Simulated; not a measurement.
According to plane-wave PAW PBE+D3(BJ), SnS2 in the CdI2 type structure (P-3m1) relaxes to a = 3.669 Å, c = 5.808 Å. Sn has 6 nearest neighbours from 2.58 Å (octahedral); S has 3 nearest neighbours from 2.58 Å (trigonal pyramidal). Against the elements it lies at -0.45 eV/atom, with no fitted shifts.

The Kohn–Sham gap is 1.22 eV (indirect). The screened hybrid HSE06 puts the gap at 2.08 eV. Gap from PBE+D3(BJ) with spin–orbit coupling: 1.22 eV. The electron mass is 0.24, 0.46, 0.74 mₑ (principal values). The hole mass is 0.27, 4.6, 4.9 mₑ (principal values).

An equation-of-state fit gives a bulk modulus of 26.1 GPa. The relaxed-ion elastic constants in GPa are C11 = 126, C12 = 32.7, C13 = 13.4, C14 = -1.4, C33 = 29.3, C44 = 11.0. The elastic constants imply a Debye temperature near 264 K. Without the LO–TO term the highest mode at Γ lies at 333 cm⁻¹. Bader charges are Sn +1.55, S -0.78 e.

Measured, for comparison: gap (eV) 2.18 [indirect; temperature not stated; as given in Joseph M. Gonzalez, Ivan I. Oleynik, Physical review. B. (2016), arXiv:1609.04381] against 1.22 (1.22 with spin–orbit coupling); HSE06 2.08; a (Å) 3.646 [room temperature; as given in arXiv:1803.05430] against 3.669; c (Å) 5.893 [room temperature; as given in arXiv:1803.05430] against 5.808. The calculation is for a static lattice.

Symmetry was held in the PBE+D3(BJ) relaxation; of distortions, only those at the zone centre were tested. The references are the lowest solids computed at this level, not always the standard phases. Scalar-relativistic: spin–orbit coupling is off unless named, which matters more the heavier the elements.

Potentials: the later of the program's two PAW sets.
